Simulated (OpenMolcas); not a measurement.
**A workflow on SiO (SMILES O=[Si])**

Wanted: the energy (HF/STO-3G), then a single-point energy (CASSCF(2,2)/STO-3G), then a single-point energy (CASPT2(2,2)/STO-3G), then the energy (SC-NEVPT2(2,2)/STO-3G), then the energy (MRCI(2,2)/STO-3G) of SiO. 

Program for the calculation: OpenMolcas 26.06.

1 further run of the same task is left out (for a known fault of the program).

**What is known from experiment.**

The adiabatic ionisation energy of gaseous SiO is estimated as $11.59 \pm 0.01$ eV from 1+1 REMPI of a laser-ablated plume in a Paul trap, allowing for a lowering of the threshold by the trap field of at most about 17 meV [1]. An earlier photoelectron value, quoted in the same work, is $11.61 \pm 0.01$ eV [1]. The two agree within their uncertainties, though the photoelectron value is reported to disagree with an earlier fit to a Rydberg series [1].

The $A\,^1\Pi \leftarrow X\,^1\Sigma^+$ absorption of SiO in solid neon is a vibrational progression that starts at about 235 nm at 6 K [2] and extends to shorter wavelengths. A very weak progression from laser-vaporised $\mathrm{Mg_2SiO_4}$, also in neon, originates at 234 nm at 6.3 K [3]. In the gas, REMPI places the (5,0) band at 213.977 nm and the (6,0) band at 210.47 nm [1]. These are origins and single vibronic bands, not vertical excitation energies.

The Si–O stretching fundamental in solid neon lies at 1228 $\mathrm{cm^{-1}}$ at 6.3 K [3]; a second study, at 6.5 K, finds 1228.5 $\mathrm{cm^{-1}}$ in one experiment and 1228.0 $\mathrm{cm^{-1}}$ in the others [4]. Anharmonicity puts the harmonic wavenumber of the free molecule roughly 12 $\mathrm{cm^{-1}}$ above its fundamental.

Sources

[1] "IP determination and 1+1 REMPI spectrum of SiO at 210-220 nm with implications for SiO$^{+}$ ion trap loading" (2017, arXiv:1710.08905)
[2] "Formation of silicon oxide grains at low temperature" (2013, arXiv:1312.5517)
[3] "Cold condensation of dust in the ISM" (2015, arXiv:1502.00388)
[4] "Separate silicate and carbonaceous solids formed from mixed atomic and molecular species diffusing in neon ice" (2020, arXiv:2002.10728)

The runs below aren't set against these values.

## 1. The structure to begin with

The species is SiO (2 atoms), meant as a singlet with charge 0. SMILES: `O=[Si]`. The shape is that of a PBE0-D4/def2-TZVP optimisation.

Bond lengths: O1–Si2 1.509 Å.

## 2. The energy at HF/STO-3G (run 1)

step1.input

```
* OSi Hartree-Fock

&GATEWAY
  BasLib=$CurrDir
  Coord
  2
  angstrom
  O       -0.640700       0.231500      -0.324000
  Si       0.640700      -0.231500       0.324000
  Basis=STO-3G
  Group=NoSym

&SEWARD

&SCF
  PrOrbitals=1 1
```

The basis set STO-3G is read from a file made from the Basis Set Exchange's data (not shown).

Command:

```bash
$ export MOLCAS_MEM=1860
$ pymolcas step1.input > step1.log
```

Standard output:

```text
--- Start Module: gateway ---
[...]
--- Stop Module: gateway /rc=_RC_ALL_IS_WELL_ ---
--- Start Module: seward ---
[...]
      Basis functions           14
--- Stop Module: seward /rc=_RC_ALL_IS_WELL_ ---
--- Start Module: scf ---
[...]
       Convergence after  10 Iterations
[...]
::    Total SCF energy                               -359.3984582134
[...]
      Total spin, S                                     0.0000000000
[...]
      Total electronic charge=   22.000000
      Total            charge=   -0.000000
[...]
      Dipole Moment (debye):
      Origin of the operator (angstrom)=    0.1746   -0.0631    0.0883
                   X=  1.6125E+00               Y= -5.8262E-01               Z=  8.1542E-01           Total=  1.8985E+00
      Quadrupole Moment (debye*angstrom):
[...]
--- Stop Module: scf /rc=_RC_ALL_IS_WELL_ ---
[...]
```

It took 1.6 s on 1 thread of Arm Neoverse V1, shared host; peak memory 0.37 GiB.

## 3. A single-point energy at CASSCF(2,2)/STO-3G (run 2)

step2.inp

```
* OSi CASSCF

&GATEWAY
 BasLib
 $CurrDir
 Coord
 2
 angstrom
 O       -0.640700       0.231500      -0.324000
 Si       0.640700      -0.231500       0.324000
 Basis
 STO-3G
 Group
 NoSym

&SEWARD

&RASSCF
 FileOrb
 $CurrDir/step1.ScfOrb
 Spin
 1
 Nactel
 2 0 0
 Inactive
 10
 Ras2
 2
 OrbListing
 Nothing
```

The basis set STO-3G is read from a file made from the Basis Set Exchange's data (not shown).

Command:

```bash
$ export MOLCAS_MEM=1860
$ pymolcas step2.inp > step2.log
```

Standard output:

```text
--- Start Module: gateway ---
[...]
--- Stop Module: gateway /rc=_RC_ALL_IS_WELL_ ---
--- Start Module: seward ---
[...]
      Basis functions           14
--- Stop Module: seward /rc=_RC_ALL_IS_WELL_ ---
--- Start Module: rasscf ---
[...]
      Number of active orbitals                  2
[...]
      Spin quantum number                      0.0
[...]
      Active orbitals                            2
[...]
      Number of CSFs                             3
[...]
      Number of root(s) required                 1
[...]
      Convergence after 14 iterations
[...]
      printout of CI-coefficients larger than  0.05 for root  1
      energy=    -359.405291
      conf/sym  11     Coeff  Weight
             1  20   0.99589 0.99179
             3  02  -0.09061 0.00821
      Natural orbitals and occupation numbers for root  1
      sym 1:   1.983580   0.016420
      ************************************************************************************************************************
      *                                                    Final results                                                     *
[...]
::    RASSCF root number  1 Total energy:   -359.40529084
[...]
      Total electronic charge=   22.000000
      Total            charge=   -0.000000
[...]
      Dipole Moment (debye):
      Origin of the operator (angstrom)=    0.1746   -0.0631    0.0883
                   X=  1.6830E+00               Y= -6.0812E-01               Z=  8.5111E-01           Total=  1.9816E+00
      Quadrupole Moment (debye*angstrom):
[...]
--- Stop Module: rasscf /rc=_RC_ALL_IS_WELL_ ---
[...]
```

Wall time 1.7 s (1 thread of Arm Neoverse V1, shared host); peak memory 0.37 GiB.

## 4. The energy at CASPT2(2,2)/STO-3G (run 3)

step3.input

```
* OSi CASPT2

&GATEWAY
 BasLib=$CurrDir
 Coord
 2
 angstrom
 O       -0.640700       0.231500      -0.324000
 Si       0.640700      -0.231500       0.324000
 Basis=STO-3G
 Group=NoSym

&SEWARD

&RASSCF
 FileOrb=$CurrDir/step2.RasOrb
 Spin=1
 Nactel=2 0 0
 Inactive=10
 Ras2=2
 OrbListing=Nothing

&CASPT2
 Imaginary=0.1
 Frozen=6
```

The basis set STO-3G is read from a file made from the Basis Set Exchange's data (not shown).

Command:

```bash
$ export MOLCAS_MEM=1860
$ pymolcas step3.input > step3.log
```

Standard output:

```text
--- Start Module: gateway ---
[...]
--- Stop Module: gateway /rc=_RC_ALL_IS_WELL_ ---
[...]
      Basis functions           14
[...]
--- Start Module: rasscf ---
[...]
      Number of active orbitals                  2
[...]
      Spin quantum number                      0.0
[...]
      Active orbitals                            2
[...]
      Number of CSFs                             3
[...]
      Number of root(s) required                 1
[...]
      Convergence after  4 iterations
[...]
      printout of CI-coefficients larger than  0.05 for root  1
      energy=    -359.405291
      conf/sym  11     Coeff  Weight
             1  20   0.99589 0.99179
             3  02  -0.09061 0.00821
      Natural orbitals and occupation numbers for root  1
      sym 1:   1.983580   0.016420
      ************************************************************************************************************************
      *                                                    Final results                                                     *
[...]
::    RASSCF root number  1 Total energy:   -359.40529084
[...]
      Total electronic charge=   22.000000
      Total            charge=   -0.000000
[...]
      Dipole Moment (debye):
      Origin of the operator (angstrom)=    0.1746   -0.0631    0.0883
                   X=  1.6830E+00               Y= -6.0812E-01               Z=  8.5111E-01           Total=  1.9816E+00
      Quadrupole Moment (debye*angstrom):
[...]
--- Stop Module: rasscf /rc=_RC_ALL_IS_WELL_ ---
--- Start Module: caspt2 ---
[...]
 ###    WARNING: User changed nr of frozen orbitals.                         ###
 ###############################################################################
[...]
      E2 (Variational):          -0.1358585443
      Total energy:            -359.5411493862
[...]
      Reference weight:           0.91349
[...]
::    CASPT2 Root  1     Total energy:   -359.54114939
[...]
--- Stop Module: caspt2 /rc=_RC_ALL_IS_WELL_ ---
[...]
```

Wall time 1.6 s (1 thread of Arm Neoverse V1, shared host); peak memory 0.37 GiB.

## 5. A single-point energy at SC-NEVPT2(2,2)/STO-3G (run 4)

step4.input

```
* OSi NEVPT2

&gateway
 baslib = $CurrDir
 coord
 2
 angstrom
 O       -0.640700       0.231500      -0.324000
 Si       0.640700      -0.231500       0.324000
 basis = STO-3G
 group = NoSym

&seward

&rasscf
 fileorb = $CurrDir/step2.RasOrb
 spin = 1
 nactel = 2 0 0
 inactive = 10
 ras2 = 2
 orblisting = Nothing

&caspt2
 sc-nevpt2
 frozen = 6
```

The basis set STO-3G is read from a file made from the Basis Set Exchange's data (not shown).

Command:

```bash
$ export MOLCAS_MEM=1860
$ pymolcas step4.input > step4.log
```

Standard output:

```text
--- Start Module: gateway ---
[...]
--- Stop Module: gateway /rc=_RC_ALL_IS_WELL_ ---
[...]
      Basis functions           14
[...]
--- Start Module: rasscf ---
[...]
      Number of active orbitals                  2
[...]
      Spin quantum number                      0.0
[...]
      Active orbitals                            2
[...]
      Number of CSFs                             3
[...]
      Number of root(s) required                 1
[...]
      Convergence after  4 iterations
[...]
      printout of CI-coefficients larger than  0.05 for root  1
      energy=    -359.405291
      conf/sym  11     Coeff  Weight
             1  20   0.99589 0.99179
             3  02  -0.09061 0.00821
      Natural orbitals and occupation numbers for root  1
      sym 1:   1.983580   0.016420
      ************************************************************************************************************************
      *                                                    Final results                                                     *
[...]
::    RASSCF root number  1 Total energy:   -359.40529084
[...]
      Total electronic charge=   22.000000
      Total            charge=   -0.000000
[...]
      Dipole Moment (debye):
      Origin of the operator (angstrom)=    0.1746   -0.0631    0.0883
                   X=  1.6830E+00               Y= -6.0812E-01               Z=  8.5111E-01           Total=  1.9816E+00
      Quadrupole Moment (debye*angstrom):
[...]
--- Stop Module: rasscf /rc=_RC_ALL_IS_WELL_ ---
--- Start Module: caspt2 ---
[...]
 ###    WARNING: User changed nr of frozen orbitals.                         ###
 ###############################################################################
[...]
      E2 (Variational):          -0.1300820176
[...]
      E2 (Variational):          -0.1300763086
      Total energy:            -359.5353671506
[...]
      Reference weight:           0.91904
[...]
::    SC-NEVPT2 Root  1     Total energy:   -359.53536715
[...]
--- Stop Module: caspt2 /rc=_RC_ALL_IS_WELL_ ---
[...]
```

Run time: 1.6 s. Hardware: 1 thread of Arm Neoverse V1, shared host; peak memory 0.37 GiB.

## 6. A single-point energy at MRCI(2,2)/STO-3G (run 5)

step5.input

```
&GATEWAY
  BasLib = $CurrDir
  Coord
  2
  angstrom
  O       -0.640700       0.231500      -0.324000
  Si       0.640700      -0.231500       0.324000
  Basis = STO-3G
  Group = NoSym

&SEWARD

&RASSCF
  FileOrb = $CurrDir/step2.RasOrb
  Spin = 1
  Nactel = 2 0 0
  Inactive = 10
  Ras2 = 2
  OrbListing = Nothing

&MOTRA
  LumOrb
  Frozen = 6

&GUGA
  Electrons = 10
  Spin = 1
  Inactive = 4
  Active = 2
  CIAll = 1

&MRCI
  SDCI
```

The basis set STO-3G is read from a file made from the Basis Set Exchange's data (not shown).

Command:

```bash
$ export MOLCAS_MEM=1860
$ pymolcas step5.input > step5.log
```

Standard output:

```text
--- Start Module: gateway ---
[...]
--- Stop Module: gateway /rc=_RC_ALL_IS_WELL_ ---
[...]
      Basis functions           14
[...]
      Number of active orbitals                  2
[...]
      Spin quantum number                      0.0
[...]
      Active orbitals                            2
[...]
      Number of CSFs                             3
[...]
      Number of root(s) required                 1
[...]
      Convergence after  4 iterations
[...]
      printout of CI-coefficients larger than  0.05 for root  1
      energy=    -359.405291
      conf/sym  11     Coeff  Weight
             1  20   0.99589 0.99179
             3  02  -0.09061 0.00821
      Natural orbitals and occupation numbers for root  1
      sym 1:   1.983580   0.016420
      ************************************************************************************************************************
      *                                                    Final results                                                     *
[...]
::    RASSCF root number  1 Total energy:   -359.40529084
[...]
      Dipole Moment (debye):
      Origin of the operator (angstrom)=    0.1746   -0.0631    0.0883
                   X=  1.6830E+00               Y= -6.0812E-01               Z=  8.5111E-01           Total=  1.9816E+00
      Quadrupole Moment (debye*angstrom):
[...]
      *** WARNING: Default frozen orbitals is overwritten by user input.
      *** Default values:   3
[...]
--- Start Module: guga ---
[...]
--- Stop Module: guga /rc=_RC_ALL_IS_WELL_ ---
--- Start Module: mrci ---
[...]
       (But an ACPF correction will be computed)
       USE THE DEFAULT ACPF G-VALUE GFAC=  0.20000000000000001
[...]
                      CI ENERGY:  -359.52934274
[...]
                ACPF CORRECTION:    -0.01039217
[...]
      Total electronic charge=   22.000000
      Total            charge=   -0.000000
[...]
     ACPF CORRECTION:     -0.01039217
[...]
  CI State   1     Total energy:   -359.52934274     QDav:     -0.01326808     QACPF:     -0.01039217
[...]
--- Stop Module: mrci /rc=_RC_ALL_IS_WELL_ ---
[...]
```

Run time: 1.7 s. Hardware: 1 thread of Arm Neoverse V1, shared host; peak memory 0.37 GiB.

## 7. Results

| quantity | value |
| --- | --- |
| run 1, HF/STO-3G: total energy | -359.39846 Eh |
| run 1, HF/STO-3G: dipole moment | 1.90 D |
| run 1, HF/STO-3G: HOMO energy | -7.67 eV |
| run 1, HF/STO-3G: LUMO energy | 7.97 eV |
| run 1, HF/STO-3G: HOMO–LUMO gap | 15.65 eV |
| run 2, CASSCF(2,2)/STO-3G: total energy | -359.40529 Eh |
| run 2, CASSCF(2,2)/STO-3G: dipole moment (CASSCF density) | 1.98 D |
| run 3, CASPT2(2,2)/STO-3G: total energy | -359.54115 Eh |
| run 3, CASPT2(2,2)/STO-3G: dipole moment (CASSCF density) | 1.98 D |
| run 4, SC-NEVPT2(2,2)/STO-3G: total energy | -359.53537 Eh |
| run 4, SC-NEVPT2(2,2)/STO-3G: dipole moment (CASSCF density) | 1.98 D |
| run 5, MRCI(2,2)/STO-3G: total energy | -359.52934 Eh |
| run 5, MRCI(2,2)/STO-3G: dipole moment (CASSCF density) | 1.98 D |
